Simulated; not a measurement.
# How well does each level of theory give the magnetic moment of antiferromagnetic (type II) rock-salt NiO?

Reference value: 1.64 μB (measured, temperature not stated, site moment of the metal atom, antiferromagnet; as tabulated in Liu et al. (2019), arXiv:1902.05025).

```json
[
 {"level (code)": "LDA", "value (μB)": "1.14", "cell (Å³/atom)": "8.37"},
 {"level (code)": "PBE", "value (μB)": "1.37", "cell (Å³/atom)": "9.21"},
 {"level (code)": "PBEsol", "value (μB)": "…", "cell (Å³/atom)": "8.74"},
 {"level (code)": "PBE-D3(BJ)", "value (μB)": "1.36", "cell (Å³/atom)": "9.06"},
 {"level (code)": "rVV10", "value (μB)": "1.38", "cell (Å³/atom)": "9.39"},
 {"level (code)": "PBE+U (ortho-atomic projectors)", "value (μB)": "…", "cell (Å³/atom)": "9.63"},
 {"level (code)": "r²SCAN", "value (μB)": "1.57", "cell (Å³/atom)": "9.02"},
 {"level (code)": "LC-ωPBE", "value (μB)": "…", "cell (Å³/atom)": "8.95"},
 {"level (code)": "Hartree–Fock", "value (μB)": "1.88", "cell (Å³/atom)": "9.62"}
]
```

Problem. Complete the blanks.

Solution. 
- PBEsol, value (μB): 1.29
- PBE+U (ortho-atomic projectors), value (μB): 1.68
- LC-ωPBE, value (μB): 1.67

Differences against the reference: LDA -0.50 μB, PBE -0.27 μB, PBEsol -0.35 μB, PBE-D3(BJ) -0.28 μB, rVV10 -0.26 μB, PBE+U (ortho-atomic projectors) +0.04 μB, r²SCAN -0.07 μB, LC-ωPBE +0.03 μB, Hartree–Fock +0.24 μB.

Once the reference is moved by up to 0.10 μB (a margin picked here for doubts on the reference and the settings, and for temperature and zero-point motion) and values within 0.02 μB count as equal, the nearest can be LC-ωPBE (+0.03 μB), PBE+U (ortho-atomic projectors) (+0.04 μB) or r²SCAN (-0.07 μB). Of all the levels listed, LDA (-0.50 μB) misses by most. Other neutron measurements on NiO give clearly larger moments, beyond this margin, so which level comes nearest depends on the measurement chosen; a larger reference would favour the levels with larger moments, Hartree–Fock included.

Computed moments are spin moments: for ferromagnetic elements the cell's total per atom, else within a sphere about the site; measured ones can hold an orbital part. Other magnetic orders were not compared. Spin-polarised runs: LDA (opposed moments), PBE (opposed moments), PBEsol (opposed moments), PBE-D3(BJ) (opposed moments), rVV10 (opposed moments), PBE+U (ortho-atomic projectors) (opposed moments), r²SCAN (opposed moments), LC-ωPBE (opposed moments), Hartree–Fock (opposed moments). PBE+U (ortho-atomic projectors): results with U depend on the projectors and the PAW data. PBE+U (ortho-atomic projectors) takes U_eff Ni 6.2 eV. Each level is taken at its own relaxed cell. Cutoffs and k meshes differ between the levels. The program's density-functional and Hartree–Fock values are scalar-relativistic unless marked +SOC, with PAW data made under PBE.

Differences are worked out from the printed values.
